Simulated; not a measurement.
**AlPH (quartet): one geometry, many settings at scale of all distances = 1.125**

Aim: run AlPH (quartet) at one geometry under a spread of methods and options, and see what each costs and gives.

Computed with an electronic-structure code, Gaussian basis. Level: the settings change from run to run.

16 further runs of the same task are left out: 11 that didn't finish, 5 set aside as unsound or not needed.

## (1) The geometry

The geometry derives from a PBE0/def2-TZVP stationary point (not a proven minimum). All distances are scaled together.

3 atoms, charge 0, spin multiplicity 4.

Atoms are counted from 1 here; the program's logs count them from 0.

Bond lengths: Al1–P2 2.685 Å, Al1–H3 1.816 Å. Angles: P2–Al1–H3 114.3°.

Geometry (Å):

```xyz
3
AlHP
Al    0.0000   -0.1212    1.3924
P     0.0000    0.0574   -1.2861
H     0.0000    1.4799    2.2490
```

## (2) BCCD/6-31G

The input, in.yaml:

```yaml
crystal:
  periodic: [false, false, false]
  atoms:
    - {symbol: Al, position_ang: [0.000000, -0.121158, 1.392426]}
    - {symbol: P, position_ang: [0.000000, 0.057385, -1.286141]}
    - {symbol: H, position_ang: [0.000000, 1.479851, 2.248984]}
basis:
  gaussian: {orbitals: 6-31G}
magnetization: {spin_polarized: true, initial_magnetization: 3}
hamiltonian: {xc: {name: PBE}}
correlation: {method: bccd, electrons: all}
```

Run with:

```
$ dft run in.yaml --threads 1 --pin off --events-out ev --progress --plain --max-ram 2393MiB
```

Output, cut to the lines that bear on the results:

```text
Functional definition: PBE
  name "PBE"
  cite "Perdew, Burke & Ernzerhof, Phys. Rev. Lett. 77, 3865 (1996) doi:10.1103/PhysRevLett.77.3865"
  parent pbe
[...]
310 factors; integrals over basis functions are off by at most 1.5e-4 eV
[...]
mean field -15889.27604461 eV, -583.9201245012 hartree, gradient 8.5e-6 eV, S^2 3.756989; 4 other end points of the search recorded, 0 dependent functions left out
reference -15866.89523673 eV, -583.0976449821 hartree; 16, 13 occupied and 12, 15 virtual orbitals, 310 factors
second order -1.76238566 eV of doubles, -0.33545631 eV of singles
cycle   1  -2.36096690 eV  change   -2.7e-1 eV  update   6.7e-2
[...]
cycle  12  -2.55307849 eV  change   -5.5e-6 eV  update   1.8e-5
Total energy: -15869.44831523 eV, -583.1914688863 hartree
```

It took 3.4 s on 1 thread of Intel Xeon Platinum 8259CL at 2.50GHz, shared host.

From the report: ⟨S²⟩ of the determinant 3.757 (pure quartet: 3.75); correlation -2.5531 eV; largest double amplitude 0.05.

## (3) CCSDT(Q)/B on ROHF/6-31G*

The input, in.yaml:

```yaml
crystal:
  periodic: [false, false, false]
  atoms:
    - {symbol: Al, position_ang: [0.000000, -0.121158, 1.392426]}
    - {symbol: P, position_ang: [0.000000, 0.057385, -1.286141]}
    - {symbol: H, position_ang: [0.000000, 1.479851, 2.248984]}
basis:
  gaussian: {orbitals: "6-31G*"}
magnetization: {spin_polarized: false, initial_magnetization: 3}
correlation: {method: ccsdt_q_b, electrons: valence}
scf: {lower_state_search: light}
```

The command is unchanged.

Output, cut to the lines that bear on the results:

```text
Functional definition: HF
  name "HF"
  cite "Fock, Z. Phys. 61, 126 (1930) doi:10.1007/BF01340294"
  parent pbe
[...]
650 factors; integrals over basis functions are off by at most 2.5e-7 eV
[...]
mean field -15867.71823467 eV, -583.1278895983 hartree, gradient 2.0e-6 eV, S^2 3.750000; 2 other end points of the search recorded, 0 dependent functions left out
determinant -15867.71823467 eV, -583.1278895983 hartree, with singles and doubles -15871.64796996 eV, -583.2723047066 hartree
determinant -15865.82102979 eV, -583.0581686051 hartree, with singles and doubles -15869.83027005 eV, -583.2055054672 hartree
determinant -15865.38489393 eV, -583.0421409079 hartree, with singles and doubles -15869.73247316 eV, -583.2019114978 hartree
10 core orbitals not correlated: weight in the atoms' cores, before any rotation towards them, 1.000 or more for the frozen orbitals, at most 0.000 for the correlated occupied ones
reference -15867.71823467 eV, -583.1278895983 hartree; 6, 3 occupied and 24, 27 virtual orbitals, 650 factors
second order -2.93436957 eV of doubles, -0.10699371 eV of singles
cycle   1  -3.61426722 eV  change   -5.7e-1 eV  update   8.4e-2
[...]
cycle  20  -4.09793316 eV  change   -8.7e-7 eV  update   1.0e-6
perturbative correction -0.00686084 eV, -0.0002521314 hartree
Total energy: -15871.82302867 eV, -583.2787379957 hartree
```

Wall time 13 s (1 thread of Intel Xeon Platinum 8259CL at 2.50GHz, shared host).

From the report: correlation -4.1048 eV; T1 0.045; largest double amplitude 0.05.

## (4) CCSDTQ on UHF/STO-3G

The input, in.yaml:

```yaml
crystal:
  periodic: [false, false, false]
  atoms:
    - {symbol: Al, position_ang: [0.000000, -0.121158, 1.392426]}
    - {symbol: P, position_ang: [0.000000, 0.057385, -1.286141]}
    - {symbol: H, position_ang: [0.000000, 1.479851, 2.248984]}
basis:
  gaussian: {orbitals: STO-3G, fitting: {mean_field: def2-universal-jkfit}}
magnetization: {spin_polarized: true, initial_magnetization: 3}
correlation: {method: ccsdtq, electrons: outside_noble_gas, diis_vectors: 4}
output: {forces: true}
```

The command is unchanged.

Output, cut to the lines that bear on the results:

```text
Functional definition: HF
  name "HF"
  cite "Fock, Z. Phys. 61, 126 (1930) doi:10.1007/BF01340294"
  parent pbe
[...]
274 factors; integrals over basis functions are off by at most 8.1e-3 eV
[...]
mean field -15683.63554994 eV, -576.3629757105 hartree, gradient 4.3e-6 eV, S^2 3.855047; 0 other end points of the search recorded, 0 dependent functions left out
10 core orbitals not correlated: weight in the atoms' cores, before any rotation towards them, 1.000 or more for the frozen orbitals, at most 0.000 for the correlated occupied ones
reference -15683.63554994 eV, -576.3629757105 hartree; 6, 3 occupied and 3, 6 virtual orbitals, 274 factors
second order -0.74401397 eV of doubles, -0.00000000 eV of singles
cycle   1  -1.02592905 eV  change   -2.8e-1 eV  update   6.5e-2
[...]
cycle  23  -1.34899961 eV  change   -4.4e-7 eV  update   1.0e-6
[...]
Total energy: -15684.98454956 eV, -576.4125505319 hartree
Atom 0 at     0.000000    -0.121158     1.392426 Å, force     0.000000     2.613283     0.147154 eV/Å
Atom 1 at     0.000000     0.057385    -1.286141 Å, force    -0.000000    -0.004280     1.397363 eV/Å
Atom 2 at     0.000000     1.479851     2.248984 Å, force    -0.000000    -2.609003    -1.544517 eV/Å
Dipole moment:     0.000000    -0.356274    -0.048432 e Å
```

Wall time 80 s (1 thread of Intel Xeon Platinum 8259CL at 2.50GHz, shared host); peak memory 0.29 GiB.

From the report: ⟨S²⟩ of the determinant 3.855 (pure quartet: 3.75); correlation -1.3490 eV; T1 0.022; largest double amplitude 0.08.

## (5) The runs in one table

| level | correlated | functions | energy (eV) | time |
| --- | --- | --- | --- | --- |
| BCCD/6-31G (on PBE orbitals) | all | 28 | -15869.4483 | 3.4 s |
| CCSDT(Q)/B on ROHF/6-31G* | valence | 40 | -15871.8230 | 13 s |
| CCSDTQ on UHF/STO-3G | outside noble gas | 19 | -15684.9845 | 80 s |

## (6) Outcome

| quantity | value |
| --- | --- |
| runs | 3 |
| quickest | BCCD/6-31G (on PBE orbitals), 3.4 s |
| slowest | CCSDTQ on UHF/STO-3G, 80 s |

**Reading.** Total energies in different bases, with other cores or another treatment of relativity can't be set against each other. CCSDTQ on UHF/STO-3G took 24 times as long as BCCD/6-31G (on PBE orbitals); the jobs differ in more than the method.
